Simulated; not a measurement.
TiAl (L1₀ or tetragonal B2, space group No. 123) is relaxed with PBE in a plane-wave PAW code. What lattice parameters of the conventional cell result?

a = 2.822 Å, c = 4.077 Å.

Measured, for comparison: c (Å) 4.077 [temperature not stated; as given in Rajendra R. Zope, Y. Mishin, Physical review. B, Condensed matter (2003), arXiv:cond-mat/0306298] against 4.077. The calculation is for a static lattice.

Space group P4/mmm (L1₀ or tetragonal B2). The cell was relaxed with PBE under the symmetry of its start. The run is not spin-polarised. Axis ratios of metals converge slowly with the k-mesh, so a and c are less sure than the volume.

Potentials: the later of the program's two PAW sets.
